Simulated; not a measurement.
With PBE (plane waves, PAW), CaI2 in the CdI2 type structure (P-3m1) relaxes to a = 4.544 Å, c = 7.871 Å. Ca has 6 nearest neighbours from 3.16 Å (octahedral); I has 3 nearest neighbours from 3.16 Å (trigonal pyramidal). Against the elements it lies at -1.65 eV/atom, with no fitted shifts.

The Kohn–Sham gap is 3.90 eV (indirect). The valence maximum lies at Γ and the conduction minimum at M (3 equivalent valleys). The electron mass is 0.39, 1.6, 12 mₑ (principal values).

Measured, for comparison: ΔH_f (eV/atom) -1.85 [room temperature; 298 K; as given in Amanda Wang, Ryan Kingsbury, Matthew McDermott et al., Scientific Reports (2021), doi:10.1038/s41598-021-94550-5] against -1.65. The calculation is for a static lattice.

The workflow started from an entry of the Crystallography Open Database (COD). Its standing as an ambient phase is unchecked. The PBE relaxation kept the symmetry of its start; whether a distortion lowers the energy is not shown. The volume lies over 15 % above that of the usual cell of this phase: another minimum, or an error of the functional. A crystal of weakly bound layers computed without a dispersion correction: the cell and the soft elastic constants depend strongly on that. The references are the lowest solids computed at this level, not always the standard phases. Scalar-relativistic: spin–orbit coupling is off unless named, which matters more the heavier the elements.

Potentials: the later of the program's two PAW sets.
